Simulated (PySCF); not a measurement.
PySCF input (PW6B95/def2-TZVPD):

```python
from pyscf import gto, scf, dft

mol = gto.M(
    atom='''
    N    -0.00000000   -0.00000000   -0.55206952
    N     0.00000000    0.00000000    0.55206952
    ''',
    basis='def2-tzvpd',
    charge=1,
    spin=1,
    symmetry='D2h',
    verbose=4,
)

mf = dft.UKS(mol, xc='pw6b95').density_fit(auxbasis='def2-universal-jkfit')
mf.grids.level = 3
mf.conv_tol = 1e-9
mf.max_cycle = 100
mf.max_memory = 1500
mf.kernel()
if not mf.converged:
    mf = mf.newton()
    mf.kernel(mf.make_rdm1())
mf.analyze()
```

Output:

```
PySCF version 2.14.0

[INPUT] verbose = 4
[INPUT] num. atoms = 2
[INPUT] num. electrons = 13
[INPUT] charge = 1
[INPUT] spin (= nelec alpha-beta = 2S) = 1
[INPUT] symmetry D2h subgroup None
[INPUT] Mole.unit = angstrom
[INPUT] Symbol           X                Y                Z      unit          X                Y                Z       unit  Magmom
[INPUT]  1 N      0.000000000000   0.000000000000  -0.552069520000 AA    0.000000000000   0.000000000000  -1.043260194520 Bohr   0.0
[INPUT]  2 N      0.000000000000   0.000000000000   0.552069520000 AA    0.000000000000   0.000000000000   1.043260194520 Bohr   0.0

nuclear repulsion = 23.4840743744375
point group symmetry = Dooh, use subgroup D2h
symmetry origin: [0. 0. 0.]
symmetry axis x: [1. 0. 0.]
symmetry axis y: [0. 1. 0.]
symmetry axis z: [0. 0. 1.]
num. orbitals of irrep Ag = 17
num. orbitals of irrep B1g = 4
num. orbitals of irrep B2g = 8
num. orbitals of irrep B3g = 8
num. orbitals of irrep Au = 4
num. orbitals of irrep B1u = 17
num. orbitals of irrep B2u = 8
num. orbitals of irrep B3u = 8
number of shells = 26
number of NR pGTOs = 104
number of NR cGTOs = 74
basis = def2-tzvpd
ecp = {}

******** <class 'pyscf.df.df_jk.DFSymAdaptedUKS'> ********
method = DFSymAdaptedUKS
initial guess = minao
damping factor = 0
level_shift factor = 0
DIIS = <class 'pyscf.scf.diis.CDIIS'>
diis_start_cycle = 1
diis_space = 8
diis_damp = 0
SCF conv_tol = 1e-09
SCF conv_tol_grad = None
SCF max_cycles = 100
direct_scf = False
number electrons alpha = 7  beta = 6
XC library pyscf.dft.libxc version 7.1.2
    S. Lehtola, C. Steigemann, M. J. T. Oliveira, and M. A. L. Marques,  SoftwareX 7, 1–5 (2018)
XC functionals = pw6b95
    Y. Zhao and D. G. Truhlar,  J. Phys. Chem. A 109, 5656 (2005)
radial grids:
    Treutler-Ahlrichs [JCP 102, 346 (1995); DOI:10.1063/1.469408] (M4) radial grids

becke partition: Becke, JCP 88, 2547 (1988); DOI:10.1063/1.454033
pruning grids: <function nwchem_prune>
grids dens level: 3
symmetrized grids: D2h
atomic radii adjust function: <function treutler_atomic_radii_adjust>
small_rho_cutoff = 0
[...]
beta  HOMO (B2u) = -0.888758090058329  LUMO (Ag) = -0.71216673569068
  HOMO = -0.888758090058  LUMO = -0.712166735691  gap/eV = 4.80530
Extra cycle  E= -109.122056629251  delta_E= -4.21e-12  |g|= 7.43e-07  |ddm|= 3.83e-06
converged SCF energy = -109.122056629251  <S^2> = 0.75387414  2S+1 = 2.0038704
**** SCF Summaries ****
Total Energy =                        -109.122056629250864
Nuclear Repulsion Energy =              23.484074374437483
One-electron Energy =                 -188.140129512061606
Two-electron Energy =                   55.533998508373259
Two-electron Coulomb Energy =           68.958897011305538
DFT Exchange-Correlation Energy =      -13.424898502932276
HOMO-LUMO gap [eV] =                     4.805295511492724
Wave-function symmetry = Ag
alpha occupancy for each irrep:     Ag  B1g  B2g  B3g   Au  B1u  B2u  B3u
                                     3    0    0    0    0    2    1    1
beta  occupancy for each irrep:     Ag  B1g  B2g  B3g   Au  B1u  B2u  B3u
                                     2    0    0    0    0    2    1    1
**** MO energy ****
alpha MO #1 (Ag #1), energy= -15.0597128373645 occ= 1
alpha MO #2 (B1u #1), energy= -15.0578701116332 occ= 1
alpha MO #3 (Ag #2), energy= -1.60070114949505 occ= 1
alpha MO #4 (B1u #2), energy= -1.03867400705163 occ= 1
alpha MO #5 (Ag #3), energy= -0.924916538202087 occ= 1
alpha MO #6 (B2u #1), energy= -0.90376085769368 occ= 1
alpha MO #7 (B3u #1), energy= -0.903760857693681 occ= 1
alpha MO #8 (B2g #1), energy= -0.431203424016509 occ= 0
alpha MO #9 (B3g #1), energy= -0.431203424016509 occ= 0
alpha MO #10 (Ag #4), energy= -0.168460424124984 occ= 0
alpha MO #11 (B1u #3), energy= -0.1116198953553 occ= 0
alpha MO #12 (Ag #5), energy= -0.0175733070374391 occ= 0
alpha MO #13 (B2u #2), energy= -0.00184066591488297 occ= 0
alpha MO #14 (B3u #2), energy= -0.0018406659148823 occ= 0
alpha MO #15 (Ag #6), energy= 0.00822565905003881 occ= 0
alpha MO #16 (B1g #1), energy= 0.00822566004336167 occ= 0
alpha MO #17 (B2g #2), energy= 0.0546799426165412 occ= 0
alpha MO #18 (B3g #2), energy= 0.0546799426165442 occ= 0
alpha MO #19 (B1u #4), energy= 0.0955271733851113 occ= 0
alpha MO #20 (B2u #3), energy= 0.186772714479794 occ= 0
alpha MO #21 (B3u #3), energy= 0.186772714479793 occ= 0
alpha MO #22 (B1u #5), energy= 0.193012609377682 occ= 0
alpha MO #23 (Au #1), energy= 0.193012620519751 occ= 0
alpha MO #24 (B1u #6), energy= 0.215606028983508 occ= 0
alpha MO #25 (Ag #7), energy= 0.248439615072197 occ= 0
alpha MO #26 (B1u #7), energy= 0.351912332940703 occ= 0
alpha MO #27 (Ag #8), energy= 0.405270054883015 occ= 0
alpha MO #28 (B2g #3), energy= 0.485109845370974 occ= 0
alpha MO #29 (B3g #3), energy= 0.485109845370993 occ= 0
alpha MO #30 (B1u #8), energy= 0.731961417813313 occ= 0
alpha MO #31 (B1g #2), energy= 0.744232751307019 occ= 0
alpha MO #32 (Ag #9), energy= 0.744232856536467 occ= 0
alpha MO #33 (B2u #4), energy= 0.861100591763667 occ= 0
alpha MO #34 (B3u #4), energy= 0.861100591763664 occ= 0
alpha MO #35 (B1u #9), energy= 1.10411908957552 occ= 0
alpha MO #36 (Au #2), energy= 1.10411913861888 occ= 0
alpha MO #37 (Ag #10), energy= 1.15031786576605 occ= 0
alpha MO #38 (B2g #4), energy= 1.31410093785031 occ= 0
alpha MO #39 (B3g #4), energy= 1.31410093785031 occ= 0
alpha MO #40 (B1u #10), energy= 1.52774931344107 occ= 0
alpha MO #41 (B2u #5), energy= 1.57670619281953 occ= 0
alpha MO #42 (B3u #5), energy= 1.57670619281953 occ= 0
alpha MO #43 (Ag #11), energy= 1.74958451948761 occ= 0
alpha MO #44 (B1u #11), energy= 2.05588848379939 occ= 0
alpha MO #45 (B2g #5), energy= 2.13525760334678 occ= 0
alpha MO #46 (B3g #5), energy= 2.13525760334677 occ= 0
alpha MO #47 (Ag #12), energy= 2.27523651461011 occ= 0
alpha MO #48 (B1u #12), energy= 2.54984372570052 occ= 0
alpha MO #49 (B1g #3), energy= 3.07853691255743 occ= 0
alpha MO #50 (Ag #13), energy= 3.07853892049078 occ= 0
alpha MO #51 (B2u #6), energy= 3.20185130950651 occ= 0
alpha MO #52 (B3u #6), energy= 3.20185130950651 occ= 0
alpha MO #53 (B2u #7), energy= 3.2776355589928 occ= 0
alpha MO #54 (B3u #7), energy= 3.2776355589928 occ= 0
alpha MO #55 (B2g #6), energy= 3.66754153855561 occ= 0
alpha MO #56 (B3g #6), energy= 3.66754153855561 occ= 0
alpha MO #57 (Ag #14), energy= 3.68789119845231 occ= 0
alpha MO #58 (B1g #4), energy= 4.06752307443083 occ= 0
alpha MO #59 (Ag #15), energy= 4.06752324954313 occ= 0
alpha MO #60 (B2g #7), energy= 4.07402564714037 occ= 0
alpha MO #61 (B3g #7), energy= 4.07402564714037 occ= 0
alpha MO #62 (B1u #13), energy= 4.18691021857484 occ= 0
alpha MO #63 (Au #3), energy= 4.18691057925633 occ= 0
alpha MO #64 (B1u #14), energy= 4.47311823013046 occ= 0
alpha MO #65 (Au #4), energy= 4.47311861284513 occ= 0
alpha MO #66 (B2u #8), energy= 4.57292023823315 occ= 0
alpha MO #67 (B3u #8), energy= 4.57292023823315 occ= 0
alpha MO #68 (B1u #15), energy= 4.57740768995851 occ= 0
alpha MO #69 (Ag #16), energy= 5.65603885110269 occ= 0
alpha MO #70 (B2g #8), energy= 5.8274682041423 occ= 0
alpha MO #71 (B3g #8), energy= 5.8274682041423 occ= 0
alpha MO #72 (B1u #16), energy= 6.17223681230318 occ= 0
alpha MO #73 (Ag #17), energy= 31.1929990985191 occ= 0
alpha MO #74 (B1u #17), energy= 31.9131900241001 occ= 0
beta  MO #1 (Ag #1), energy= -15.0461041192075 occ= 1
beta  MO #2 (B1u #1), energy= -15.0446394536409 occ= 1
beta  MO #3 (Ag #2), energy= -1.56702155258328 occ= 1
beta  MO #4 (B1u #2), energy= -0.940748204873117 occ= 1
beta  MO #5 (B2u #1), energy= -0.888758090058329 occ= 1
beta  MO #6 (B3u #1), energy= -0.888758090058329 occ= 1
beta  MO #7 (Ag #3), energy= -0.71216673569068 occ= 0
beta  MO #8 (B2g #1), energy= -0.407205881608059 occ= 0
beta  MO #9 (B3g #1), energy= -0.40720588160806 occ= 0
beta  MO #10 (Ag #4), energy= -0.159044486503056 occ= 0
beta  MO #11 (B1u #3), energy= -0.103678692129542 occ= 0
beta  MO #12 (Ag #5), energy= -0.00775534065194414 occ= 0
beta  MO #13 (B2u #2), energy= 0.00230341568042658 occ= 0
beta  MO #14 (B3u #2), energy= 0.00230341568042725 occ= 0
beta  MO #15 (Ag #6), energy= 0.00928002063859788 occ= 0
beta  MO #16 (B1g #1), energy= 0.009280058628657 occ= 0
beta  MO #17 (B2g #2), energy= 0.0609617110021939 occ= 0
beta  MO #18 (B3g #2), energy= 0.0609617110021933 occ= 0
beta  MO #19 (B1u #4), energy= 0.111739838371459 occ= 0
beta  MO #20 (B2u #3), energy= 0.192499233588338 occ= 0
beta  MO #21 (B3u #3), energy= 0.192499233588337 occ= 0
beta  MO #22 (B1u #5), energy= 0.195924584801851 occ= 0
beta  MO #23 (Au #1), energy= 0.195924615893386 occ= 0
beta  MO #24 (B1u #6), energy= 0.226914571895866 occ= 0
beta  MO #25 (Ag #7), energy= 0.264214790894663 occ= 0
beta  MO #26 (B1u #7), energy= 0.395796329604959 occ= 0
beta  MO #27 (Ag #8), energy= 0.415027363993961 occ= 0
beta  MO #28 (B2g #3), energy= 0.490670662297739 occ= 0
```
